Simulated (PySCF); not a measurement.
# OCS (carbonyl sulfide): revPBE/def2-TZVP

Aim: the vertical ionisation energy of OCS (carbonyl sulfide) at revPBE/def2-TZVP, from 2 runs. The job is set up through a Python script.

The results are computed with PySCF 2.14.0.

2 further runs of the same task are left out: 2 set aside as unsound or not needed. Runs told in other sessions of the task aren't counted.

### Step 1. The molecule

The species is OCS (3 atoms), meant as a singlet with charge 0. SMILES: `O=C=S`. Geometry: relaxed at GFN2-xTB.

Bond lengths: O1–C2 1.154 Å, C2–S3 1.538 Å. Angles: O1–C2–S3 179.7°.

### Step 2. The energy at revPBE/def2-TZVP

The input, job.py:

```python
from pyscf import gto, dft

mol = gto.Mole()
mol.atom = [
    ('O', (0.917690, 0.682680, 0.579560)),
    ('C', (0.092740, 0.066300, 0.058350)),
    ('S', (-1.010430, -0.748980, -0.637910)),
]
mol.charge = 0
mol.spin = 0
mol.verbose = 3
mol.basis = 'def2-tzvp'
mol.max_memory = 1860
mol.build()

mf = dft.RKS(mol)
mf.xc = 'revpbe'
mf.grids.level = 5
mf.conv_tol = 1e-10
mf.kernel()
if not mf.converged:
    mf = mf.newton().run(mf.mo_coeff, mf.mo_occ)

e_tot = mf.e_tot
print(f'total energy: {e_tot:.8f} hartree')
```

On the command line:

```sh
$ OMP_NUM_THREADS=1 python job.py
```

Log:

```text
converged SCF energy = -511.505892088033
total energy: -511.50589209 hartree
```

Wall time 11 s (1 thread of Arm Neoverse V1, shared host); peak memory 0.48 GiB.

### Step 3. The doublet cation, same level

The input, run.py:

```python
from pyscf import gto, dft

molecule = gto.M(
    atom=[
    ('O', (0.917690, 0.682680, 0.579560)),
    ('C', (0.092740, 0.066300, 0.058350)),
    ('S', (-1.010430, -0.748980, -0.637910)),
],
    verbose=4,
    basis='def2-tzvp',
    max_memory=1860,
    spin=1,
    charge=1,
)

mf = dft.UKS(molecule, xc='revpbe')
mf.grids.level = 5
mf.conv_tol = 1e-10
mf.kernel()
if not mf.converged:
    mf = mf.newton().run(mf.mo_coeff, mf.mo_occ)

etot = mf.e_tot
print('Final energy', etot)
```

On the command line:

```sh
$ OMP_NUM_THREADS=1 python run.py
```

Log:

```text
PySCF version 2.14.0

[INPUT] num. atoms = 3
[INPUT] num. electrons = 29
[INPUT] charge = 1
[INPUT] spin (= nelec alpha-beta = 2S) = 1
[INPUT] symmetry False subgroup None
[INPUT] Mole.unit = angstrom
[INPUT] Symbol           X                Y                Z      unit          X                Y                Z       unit  Magmom
[INPUT]  1 O      0.917690000000   0.682680000000   0.579560000000 AA    1.734182767252   1.290078230718   1.095209672753 Bohr   0.0
[INPUT]  2 C      0.092740000000   0.066300000000   0.058350000000 AA    0.175253200792   0.125288842059   0.110265519368 Bohr   0.0
[INPUT]  3 S     -1.010430000000  -0.748980000000  -0.637910000000 AA   -1.909435968044  -1.415367072777  -1.205475192121 Bohr   0.0

nuclear repulsion = 80.187879661178
number of shells = 35
number of NR pGTOs = 155
number of NR cGTOs = 99
basis = def2-tzvp
ecp = {}

******** <class 'pyscf.dft.uks.UKS'> ********
method = UKS
initial guess = minao
damping factor = 0
level_shift factor = 0
DIIS = <class 'pyscf.scf.diis.CDIIS'>
diis_start_cycle = 1
diis_space = 8
diis_damp = 0
SCF conv_tol = 1e-10
SCF conv_tol_grad = None
SCF max_cycles = 50
direct_scf = True
direct_scf_tol = 1e-13
number electrons alpha = 15  beta = 14
XC library pyscf.dft.libxc version 7.0.0
    S. Lehtola, C. Steigemann, M. J.T. Oliveira, and M. A.L. Marques.,  SoftwareX 7, 1–5 (2018)
XC functionals = revpbe
    Y. Zhang and W. Yang.,  Phys. Rev. Lett. 80, 890 (1998)
    J. P. Perdew, K. Burke, and M. Ernzerhof.,  Phys. Rev. Lett. 77, 3865 (1996)
    J. P. Perdew, K. Burke, and M. Ernzerhof.,  Phys. Rev. Lett. 78, 1396 (1997)
radial grids:
    Treutler-Ahlrichs [JCP 102, 346 (1995); DOI:10.1063/1.469408] (M4) radial grids

becke partition: Becke, JCP 88, 2547 (1988); DOI:10.1063/1.454033
pruning grids: <function nwchem_prune>
grids dens level: 5
symmetrized grids: False
atomic radii adjust function: <function treutler_atomic_radii_adjust>
small_rho_cutoff = 0
Set gradient conv threshold to 1e-05
tot grids = 129008
init E= -511.964349436979
[... the frontier-level lines of each cycle are left out ...]



cycle= 1 E= -510.990000582394  delta_E= 0.974  |g|= 0.485  |ddm|= 1.35
cycle= 2 E= -509.430314916273  delta_E= 1.56  |g|= 1.83  |ddm|= 1.16
cycle= 3 E= -511.087086635652  delta_E= -1.66  |g|= 0.114  |ddm|= 0.954
cycle= 4 E= -511.08229900307  delta_E= 0.00479  |g|= 0.144  |ddm|= 0.182
cycle= 5 E= -511.094574287302  delta_E= -0.0123  |g|= 0.026  |ddm|= 0.112
cycle= 6 E= -511.094827406565  delta_E= -0.000253  |g|= 0.00734  |ddm|= 0.0181
cycle= 7 E= -511.094864318838  delta_E= -3.69e-05  |g|= 0.00131  |ddm|= 0.00663
cycle= 8 E= -511.094866073729  delta_E= -1.75e-06  |g|= 0.00052  |ddm|= 0.0019
cycle= 9 E= -511.094866227056  delta_E= -1.53e-07  |g|= 0.000213  |ddm|= 0.000521
cycle= 10 E= -511.094866256177  delta_E= -2.91e-08  |g|= 3.35e-05  |ddm|= 0.000207
cycle= 11 E= -511.094866256815  delta_E= -6.38e-10  |g|= 1.99e-05  |ddm|= 4.83e-05
cycle= 12 E= -511.094866257046  delta_E= -2.31e-10  |g|= 3.93e-06  |ddm|= 1.82e-05
cycle= 13 E= -511.094866257053  delta_E= -6.82e-12  |g|= 1.02e-06  |ddm|= 4.46e-06
Extra cycle  E= -511.094866257052  delta_E= 1.14e-12  |g|= 2.09e-06  |ddm|= 2.22e-06
converged SCF energy = -511.094866257052  <S^2> = 0.75746563  2S+1 = 2.0074518
Final energy -511.0948662570517
```

Run time: 20 s. Hardware: 1 thread of Arm Neoverse V1, shared host; peak memory 0.49 GiB.

### Step 4. What came out

Level: revPBE/def2-TZVP.

```
                                          quantity          value
                         singlet OCS: total energy  -511.50589 Eh
                        singlet OCS: dipole moment         0.72 D
                          singlet OCS: HOMO energy       -7.41 eV
                          singlet OCS: LUMO energy       -1.67 eV
                        singlet OCS: HOMO–LUMO gap        5.74 eV
                      doublet cation: total energy  -511.09487 Eh
doublet cation: HOMO energy (highest over α and β)      -15.29 eV
 doublet cation: LUMO energy (lowest over α and β)      -14.92 eV
                              doublet cation: ⟨S²⟩          0.757
vertical ionisation energy (to the doublet cation)      11.185 eV
```

**Reading.** The vertical ionisation energy comes to 11.18 eV (1079 kJ/mol). −ε(HOMO) before ionisation, 7.41 eV, is 3.77 eV below this ionisation energy.
